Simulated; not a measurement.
# CHAlN (doublet): correlated methods under varied settings at a displaced geometry (v1)

Aim: run CHAlN (doublet) at one geometry under a spread of methods and options, and see what each costs and gives.

The runs use an electronic-structure code, Gaussian basis; the settings change from run to run.

17 further runs of the same task are left out: 3 that didn't finish, 14 set aside as unsound or not needed. Runs told in other sessions of the task aren't counted.

## Step 1: What is computed

The geometry is a PBE0/def2-TZVP stationary point (not a proven minimum) with its atoms shifted at random (size 0.040 Å).

4 atoms, charge 0, spin multiplicity 2.

Atoms are counted from 1 here; the program's logs count them from 0.

Bond lengths: Al1–C2 2.013 Å, C2–N3 1.246 Å, N3–H4 0.961 Å. Angles: Al1–C2–N3 175.6°, C2–N3–H4 127.9°.

## Step 2: HF (ROHF)/STO-3G

Contents of in.yaml:

```yaml
crystal:
  periodic: [false, false, false]
  atoms:
    - {symbol: Al, position_ang: [0.002327, -0.132664, 2.291377]}
    - {symbol: C, position_ang: [0.001604, -0.135692, 0.278828]}
    - {symbol: N, position_ang: [0.049437, -0.219092, -0.963276]}
    - {symbol: H, position_ang: [-0.053368, 0.487448, -1.606928]}
basis:
  gaussian: {orbitals: STO-3G}
magnetization: {spin_polarized: false, initial_magnetization: 1}
hamiltonian: {xc: hf}
output: {orbitals: {seedname: orbitals}}
```

The run is started by

```bash
$ dft run in.yaml --threads 1 --pin off --events-out ev --progress --plain --max-ram 2393MiB
```

What it wrote:

```text
Functional definition: HF
  name "HF"
  cite "Fock, Z. Phys. 61, 126 (1930) doi:10.1007/BF01340294"
  parent pbe
  exchange = exact_x
  correlation = 0
240 factors; integrals over basis functions are off by at most 5.5e-5 eV
mean field evaluation 1: about -8994.5527 eV, gradient 1.6e1 eV
mean field evaluation 2: about -8994.6113 eV, gradient 1.6e1 eV
mean field evaluation 4: about -8995.6410 eV, gradient 2.8e0 eV
mean field evaluation 8: about -8995.6915 eV, gradient 2.4e-2 eV
mean field evaluation 16: about -8995.1342 eV, gradient 2.5e0 eV
mean field evaluation 32: about -8995.2394 eV, gradient 1.6e0 eV
mean field -8995.69046543 eV, -330.5855271065 hartree, gradient 4.0e-5 eV, S^2 0.750000; 0 other end points of the search recorded, 0 dependent functions left out
reference -8995.69046543 eV, -330.5855271065 hartree; 14, 13 occupied and 6, 7 virtual orbitals, 240 factors
Total energy: -8995.69046543 eV, -330.5855271065 hartree
```

Run time: 0.12 s. Hardware: 1 thread of Arm Neoverse V1, shared host.

## Step 3: MRCISD+Q(9,7)/STO-3G

in.yaml: that of step 2 with these lines changed.

```diff
@@ -10,3 +10,2 @@
 magnetization: {spin_polarized: false, initial_magnetization: 1}
-hamiltonian: {xc: hf}
-output: {orbitals: {seedname: orbitals}}
+correlation: {method: fic_mrcisd_q, electrons: outside_noble_gas, active_space: {window: {electrons: 9, orbitals: 7}}}
```

Launched as before.

What it wrote (excerpt; [...] marks lines left out):

```text
Functional definition: HF
  name "HF"
  cite "Fock, Z. Phys. 61, 126 (1930) doi:10.1007/BF01340294"
  parent pbe
[...]
240 factors; integrals over basis functions are off by at most 5.5e-5 eV
[...]
mean field -8995.69046543 eV, -330.5855271065 hartree, gradient 1.2e-6 eV, S^2 0.750000; 4 other end points of the search recorded, 0 dependent functions left out
reference -8995.69046543 eV, -330.5855271065 hartree; 14, 13 occupied and 6, 7 virtual orbitals, 240 factors
state -8998.14386237 eV, -330.6756877810 hartree
contracted CI cycle   1: correlation 0.00000000 eV, 0.0000000000 hartree, residual 8.89e0 eV
contracted CI cycle   2: correlation -1.88658573 eV, -0.0693307467 hartree, residual 2.36e0 eV
contracted CI cycle   3: correlation -2.03421877 eV, -0.0747561611 hartree, residual 7.28e-1 eV
contracted CI cycle   4: correlation -2.04722619 eV, -0.0752341747 hartree, residual 2.65e-1 eV
[...]
contracted CI cycle   2: correlation -2.30292555 eV, -0.0846309530 hartree, residual 2.43e0 eV
contracted CI cycle   3: correlation -2.45708223 eV, -0.0902961064 hartree, residual 7.93e-1 eV
contracted CI cycle   4: correlation -2.47328381 eV, -0.0908915036 hartree, residual 3.09e-1 eV
contracted CI cycle   5: correlation -2.47553864 eV, -0.0909743672 hartree, residual 1.08e-1 eV
contracted CI cycle   6: correlation -2.47580560 eV, -0.0909841775 hartree, residual 3.52e-2 eV
contracted CI cycle   7: correlation -2.47583395 eV, -0.0909852193 hartree, residual 1.13e-2 eV
contracted CI cycle   8: correlation -2.47583669 eV, -0.0909853203 hartree, residual 3.23e-3 eV
contracted CI cycle   9: correlation -2.47583690 eV, -0.0909853281 hartree, residual 9.43e-4 eV
state -8997.65613423 eV, -330.6577641025 hartree; corrected -9000.28889007 eV, -330.7545160951 hartree
state -8998.14386237 eV, -330.6756877810 hartree; corrected -9000.34665475 eV, -330.7566389080 hartree
Total energy: -9000.34665475 eV, -330.7566389080 hartree
```

It took 4.5 s on 1 thread of Arm Neoverse V1, shared host.

From the report: 735 determinants; active occupations 1.99, 1.99, 1.98, 1.91, 1.02, 0.09, 0.02.

## Step 4: HF (ROHF)/cc-pVDZ

in.yaml: that of step 3 with these lines changed.

```diff
@@ -8,4 +8,5 @@
 basis:
-  gaussian: {orbitals: STO-3G}
+  gaussian: {orbitals: cc-pVDZ}
 magnetization: {spin_polarized: false, initial_magnetization: 1}
-correlation: {method: fic_mrcisd_q, electrons: outside_noble_gas, active_space: {window: {electrons: 9, orbitals: 7}}}
+hamiltonian: {xc: hf}
+output: {forces: true, orbitals: {seedname: orbitals}}
```

Launched as before.

What it wrote (excerpt; [...] marks lines left out):

```text
Functional definition: HF
  name "HF"
  cite "Fock, Z. Phys. 61, 126 (1930) doi:10.1007/BF01340294"
  parent pbe
[...]
495 factors; integrals over basis functions are off by at most 1.3e-3 eV
[...]
mean field -9108.71046390 eV, -334.7389354427 hartree, gradient 1.6e-5 eV, S^2 0.750000; 2 other end points of the search recorded, 0 dependent functions left out
[...]
reference -9108.71046390 eV, -334.7389354427 hartree; 14, 13 occupied and 37, 38 virtual orbitals, 495 factors
Total energy: -9108.71046390 eV, -334.7389354427 hartree
Atom 0 at     0.002327    -0.132664     2.291377 Å, force    -0.010049    -0.020480    -0.085811 eV/Å
Atom 1 at     0.001604    -0.135692     0.278828 Å, force     0.096450     0.230210    -3.690156 eV/Å
Atom 2 at     0.049437    -0.219092    -0.963276 Å, force     0.278380    -2.549215     5.150765 eV/Å
Atom 3 at    -0.053368     0.487448    -1.606928 Å, force    -0.364782     2.339485    -1.374798 eV/Å
Dipole moment:    -0.043109     0.254255    -0.135983 e Å
```

Run time: 0.9 s. Hardware: 1 thread of Arm Neoverse V1, shared host.

## Step 5: BCCD on ROHF/cc-pVDZ

in.yaml: that of step 4 with these lines changed.

```diff
@@ -10,3 +10,2 @@
 magnetization: {spin_polarized: false, initial_magnetization: 1}
-hamiltonian: {xc: hf}
-output: {forces: true, orbitals: {seedname: orbitals}}
+correlation: {method: bccd, electrons: outside_noble_gas}
```

The command is unchanged.

What it wrote (excerpt; [...] marks lines left out):

```text
Functional definition: HF
  name "HF"
  cite "Fock, Z. Phys. 61, 126 (1930) doi:10.1007/BF01340294"
  parent pbe
[...]
495 factors; integrals over basis functions are off by at most 1.3e-3 eV
[...]
mean field -9108.71046390 eV, -334.7389354427 hartree, gradient 6.2e-6 eV, S^2 0.750000; 7 other end points of the search recorded, 0 dependent functions left out
[...]
determinant -9108.71046390 eV, -334.7389354427 hartree, with singles and doubles -9118.23447121 eV, -335.0889362557 hartree
determinant -9107.86159332 eV, -334.7077400241 hartree, with singles and doubles -9117.50150098 eV, -335.0620000967 hartree
determinant -9105.97119588 eV, -334.6382691995 hartree, with singles and doubles -9115.74911719 eV, -334.9976011801 hartree
7 core orbitals not correlated: weight in the atoms' cores, before any rotation towards them, 1.000 or more for the frozen orbitals, at most 0.000 for the correlated occupied ones
reference -9108.71046390 eV, -334.7389354427 hartree; 7, 6 occupied and 37, 38 virtual orbitals, 495 factors
second order -8.74681007 eV of doubles, -0.04915560 eV of singles
cycle   1  -9.48733597 eV  change    3.7e-2 eV  update   1.8e-2
[...]
cycle  11  -9.49245348 eV  change   -7.4e-6 eV  update   1.2e-5
Total energy: -9118.20291738 eV, -335.0877766738 hartree
```

Run time: 6 s. Hardware: 1 thread of Arm Neoverse V1, shared host.

From the report: correlation -9.4925 eV; largest double amplitude 0.10.

## Step 6: MP2 on ROHF/cc-pVDZ

in.yaml: that of step 5 with these lines changed.

```diff
@@ -10,2 +10,4 @@
 magnetization: {spin_polarized: false, initial_magnetization: 1}
-correlation: {method: bccd, electrons: outside_noble_gas}
+correlation: {method: mp2, electrons: outside_noble_gas}
+scf: {lower_state_search: off}
+output: {forces: true}
```

Same command.

What it wrote (excerpt; [...] marks lines left out):

```text
Functional definition: HF
  name "HF"
  cite "Fock, Z. Phys. 61, 126 (1930) doi:10.1007/BF01340294"
  parent pbe
[...]
495 factors; integrals over basis functions are off by at most 1.3e-3 eV
[...]
mean field -9108.71046390 eV, -334.7389354427 hartree, gradient 6.2e-6 eV, S^2 0.750000; 0 other end points of the search recorded, 0 dependent functions left out
7 core orbitals not correlated: weight in the atoms' cores, before any rotation towards them, 1.000 or more for the frozen orbitals, at most 0.000 for the correlated occupied ones
reference -9108.71046390 eV, -334.7389354427 hartree; 7, 6 occupied and 37, 38 virtual orbitals, 495 factors
second order -8.74681007 eV of doubles, -0.04915560 eV of singles
[...]
Total energy: -9117.50642957 eV, -335.0621812188 hartree
Atom 0 at     0.002327    -0.132664     2.291377 Å, force    -0.005226    -0.022220     0.158376 eV/Å
Atom 1 at     0.001604    -0.135692     0.278828 Å, force     0.067181    -0.000007    -1.824272 eV/Å
Atom 2 at     0.049437    -0.219092    -0.963276 Å, force     0.330530    -2.635261     3.993255 eV/Å
Atom 3 at    -0.053368     0.487448    -1.606928 Å, force    -0.392486     2.657488    -2.327359 eV/Å
Dipole moment:    -0.034517     0.221752    -0.394682 e Å
Checks for a lower state left out: starts, cluster_reference, orbital_swaps, neighbouring_geometries, increment
```

Wall time 0.93 s (1 thread of Arm Neoverse V1, shared host).

## Step 7: CCSD(T) on UHF/cc-pVDZ

in.yaml: that of step 6 with these lines changed.

```diff
@@ -9,5 +9,4 @@
   gaussian: {orbitals: cc-pVDZ}
-magnetization: {spin_polarized: false, initial_magnetization: 1}
-correlation: {method: mp2, electrons: outside_noble_gas}
+magnetization: {spin_polarized: true, initial_magnetization: 1}
+correlation: {method: ccsd_t, electrons: outside_noble_gas}
 scf: {lower_state_search: off}
-output: {forces: true}
```

Same command.

What it wrote (excerpt; [...] marks lines left out):

```text
Functional definition: HF
  name "HF"
  cite "Fock, Z. Phys. 61, 126 (1930) doi:10.1007/BF01340294"
  parent pbe
[...]
495 factors; integrals over basis functions are off by at most 1.3e-3 eV
[...]
mean field -9108.81152055 eV, -334.7426492060 hartree, gradient 3.9e-6 eV, S^2 0.855674; 0 other end points of the search recorded, 0 dependent functions left out
7 core orbitals not correlated: weight in the atoms' cores, before any rotation towards them, 1.000 or more for the frozen orbitals, at most 0.000 for the correlated occupied ones
reference -9108.81152055 eV, -334.7426492060 hartree; 7, 6 occupied and 37, 38 virtual orbitals, 495 factors
second order -8.48890982 eV of doubles, -0.00000000 eV of singles
cycle   1  -8.80592446 eV  change   -3.2e-1 eV  update   1.2e-1
[...]
cycle  18  -9.42582448 eV  change    1.0e-6 eV  update   1.0e-5
perturbative correction -0.39872477 eV, -0.0146528649 hartree
Total energy: -9118.63606980 eV, -335.1036947315 hartree
Checks for a lower state left out: stability, starts, cluster_reference, orbital_swaps, neighbouring_geometries, increment
```

It took 2.4 s on 1 thread of Arm Neoverse V1, shared host.

From the report: ⟨S²⟩ of the determinant 0.856 (pure doublet: 0.75); correlation -9.8245 eV; T1 0.045; largest double amplitude 0.11.

## Step 8: MP2 on ROHF/cc-pVDZ

in.yaml: that of step 7 with these lines changed.

```diff
@@ -9,4 +9,4 @@
   gaussian: {orbitals: cc-pVDZ}
-magnetization: {spin_polarized: true, initial_magnetization: 1}
-correlation: {method: ccsd_t, electrons: outside_noble_gas}
-scf: {lower_state_search: off}
+magnetization: {spin_polarized: false, initial_magnetization: 1}
+correlation: {method: mp2, electrons: outside_noble_gas}
+accuracy: high
```

Launched as before.

What it wrote (excerpt; [...] marks lines left out):

```text
Functional definition: HF
  name "HF"
  cite "Fock, Z. Phys. 61, 126 (1930) doi:10.1007/BF01340294"
  parent pbe
[...]
1053 factors; integrals over basis functions are off by at most 3.6e-9 eV
[...]
mean field -9108.71050868 eV, -334.7389370881 hartree, gradient 2.3e-8 eV, S^2 0.750000; 5 other end points of the search recorded, 0 dependent functions left out
[...]
7 core orbitals not correlated: weight in the atoms' cores, before any rotation towards them, 1.000 or more for the frozen orbitals, at most 0.000 for the correlated occupied ones
reference -9108.71050868 eV, -334.7389370881 hartree; 7, 6 occupied and 37, 38 virtual orbitals, 1053 factors
second order -8.74683304 eV of doubles, -0.04915563 eV of singles
Total energy: -9117.50649735 eV, -335.0621837097 hartree
```

Wall time 3.3 s (1 thread of Arm Neoverse V1, shared host).

## Step 9: CISD/cc-pVDZ

in.yaml: that of step 8 with these lines changed.

```diff
@@ -10,3 +10,4 @@
 magnetization: {spin_polarized: false, initial_magnetization: 1}
-correlation: {method: mp2, electrons: outside_noble_gas}
+correlation: {active_space: {ras: {orbitals: [6, 1, 37], electrons: 13, max_holes: 2, max_particles: 2}, fixed_orbitals: true}}
 accuracy: high
+output: {forces: true}
```

The command is unchanged.

What it wrote (excerpt; [...] marks lines left out):

```text
Functional definition: HF
  name "HF"
  cite "Fock, Z. Phys. 61, 126 (1930) doi:10.1007/BF01340294"
  parent pbe
[...]
1053 factors; integrals over basis functions are off by at most 3.6e-9 eV
[...]
mean field -9108.71050868 eV, -334.7389370881 hartree, gradient 2.3e-8 eV, S^2 0.750000; 5 other end points of the search recorded, 0 dependent functions left out
reference -9108.71050868 eV, -334.7389370881 hartree; 14, 13 occupied and 37, 38 virtual orbitals, 1053 factors
state -9117.18959272 eV, -335.0505376792 hartree
[...]
Total energy: -9117.18959272 eV, -335.0505376792 hartree
Atom 0 at     0.002327    -0.132664     2.291377 Å, force    -0.007215    -0.019887     0.036747 eV/Å
Atom 1 at     0.001604    -0.135692     0.278828 Å, force     0.064138     0.145787    -2.358282 eV/Å
Atom 2 at     0.049437    -0.219092    -0.963276 Å, force     0.336429    -2.724568     4.250336 eV/Å
Atom 3 at    -0.053368     0.487448    -1.606928 Å, force    -0.393351     2.598668    -1.928800 eV/Å
Dipole moment:    -0.037911     0.234390    -0.266239 e Å
```

It took 14 s on 1 thread of Arm Neoverse V1, shared host; peak memory 0.27 GiB.

From the report: 128,582 determinants.

## Step 10: CCSD(T) on ROHF/6-31G

Contents of in.yaml:

```yaml
crystal:
  periodic: [false, false, false]
  atoms:
    - {symbol: Al, position_ang: [0.002327, -0.132664, 2.291377]}
    - {symbol: C, position_ang: [0.001604, -0.135692, 0.278828]}
    - {symbol: N, position_ang: [0.049437, -0.219092, -0.963276]}
    - {symbol: H, position_ang: [-0.053368, 0.487448, -1.606928]}
basis:
  gaussian: {orbitals: 6-31G}
magnetization: {spin_polarized: false, initial_magnetization: 1}
correlation: {method: ccsd_t, electrons: outside_noble_gas, diis_vectors: 1}
```

The command is unchanged.

What it wrote (excerpt; [...] marks lines left out):

```text
Functional definition: HF
  name "HF"
  cite "Fock, Z. Phys. 61, 126 (1930) doi:10.1007/BF01340294"
  parent pbe
[...]
429 factors; integrals over basis functions are off by at most 2.2e-4 eV
[...]
mean field -9106.72830339 eV, -334.6660923873 hartree, gradient 5.9e-6 eV, S^2 0.750000; 9 other end points of the search recorded, 0 dependent functions left out
[...]
determinant -9106.72830339 eV, -334.6660923873 hartree, with singles and doubles -9113.34474694 eV, -334.9092422031 hartree
determinant -9105.87807799 eV, -334.6348471804 hartree, with singles and doubles -9112.60516043 eV, -334.8820629003 hartree
determinant -9104.05156524 eV, -334.5677240747 hartree, with singles and doubles -9111.04594245 eV, -334.8247626964 hartree
determinant -9103.28084166 eV, -334.5394005057 hartree, with singles and doubles -9110.36601976 eV, -334.7997759982 hartree
7 core orbitals not correlated: weight in the atoms' cores, before any rotation towards them, 1.000 or more for the frozen orbitals, at most 0.000 for the correlated occupied ones
reference -9106.72830339 eV, -334.6660923873 hartree; 7, 6 occupied and 19, 20 virtual orbitals, 429 factors
second order -5.99840787 eV of doubles, -0.02464001 eV of singles
cycle   1  -6.61612433 eV  change    3.2e-4 eV  update   2.6e-3
[...]
cycle  13  -6.61685113 eV  change    6.2e-6 eV  update   1.2e-5
perturbative correction -0.25003271 eV, -0.0091885326 hartree
Total energy: -9113.59518723 eV, -334.9184457139 hartree
```

Wall time 2.2 s (1 thread of Arm Neoverse V1, shared host).

From the report: correlation -6.8669 eV; T1 0.033; largest double amplitude 0.11.

## Step 11: The runs in one table

Where basis and cores are those of an earlier UCCSDT(Q)/cc-pVDZ run (-9118.7145 eV), and the records show the same count of frozen orbitals and kind of state, the miss against it is given; a blank cell means that this couldn't be shown.

```csv
level,correlated,functions,energy (eV),from UCCSDT(Q) (meV),time
HF (ROHF)/STO-3G,,20,-8995.6905,,0.12 s
"MRCISD+Q(9,7)/STO-3G",outside noble gas,20,-9000.3467,,4.5 s
HF (ROHF)/cc-pVDZ,,51,-9108.7105,10004.0,0.9 s
BCCD on ROHF/cc-pVDZ,outside noble gas,51,-9118.2029,511.6,6 s
MP2 on ROHF/cc-pVDZ,outside noble gas,51,-9117.5064,1208.1,0.93 s
CCSD(T) on UHF/cc-pVDZ,outside noble gas,51,-9118.6361,78.4,2.4 s
MP2 on ROHF/cc-pVDZ,outside noble gas,51,-9117.5065,1208.0,3.3 s
CISD/cc-pVDZ,outside noble gas,51,-9117.1896,1524.9,14 s
CCSD(T) on ROHF/6-31G,outside noble gas,33,-9113.5952,,2.2 s
```

## Step 12: Summary of results

| quantity | value |
| --- | --- |
| runs | 9 |
| quickest | HF (ROHF)/STO-3G, 0.12 s |
| slowest | CISD/cc-pVDZ, 14 s |

What this shows: Total energies in different bases, with other cores or another treatment of relativity can't be set against each other. CISD/cc-pVDZ took 117 times as long as HF (ROHF)/STO-3G; the jobs differ in more than the method. Among the correlated runs with a miss given, it spans +78 to +1525 meV. Hartree-Fock, CASSCF and CASCI lack dynamic correlation by design.
